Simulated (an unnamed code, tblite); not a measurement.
**Elastic constant C12 of fluorite CaF2: levels of theory against measurement**

Reference value: 44 GPa (measured, temperature not stated, no zero-point or thermal correction; as tabulated in Råsander and Moram (2015), arXiv:1505.02379).

Problem. Put these levels in order of the elastic constant C12 that they give for fluorite CaF2, smallest first: GFN1-xTB (tblite), GFN2-xTB (tblite), PBE (unnamed code), PBEsol (unnamed code).

Solution. GFN1-xTB (20.6 GPa), GFN2-xTB (36.9 GPa), PBE (39.3 GPa), PBEsol (46.6 GPa)

Unless a cell is named, each level is at its own relaxed cell (GFN1-xTB 11.30, GFN2-xTB 9.40, PBE 13.95, PBEsol 13.27 Å³/atom).

Differences against the reference: GFN1-xTB -53 %, GFN2-xTB -16.1 %, PBE -10.7 %, PBEsol +5.9 %.

The measured value isn't corrected to a static lattice, so vibrations enter the comparison.  GFN1-xTB, GFN2-xTB: the method was fitted mainly to molecules. GFN1-xTB, GFN2-xTB: the run uses a supercell at the zone centre in place of a k mesh. GFN2-xTB: the relaxed volume lies over a fifth from the starting cell. Each level is taken at its own relaxed cell. The unnamed code's density-functional and Hartree–Fock values are scalar-relativistic unless marked +SOC, with PAW data made under PBE.

Differences are worked out from the printed values.
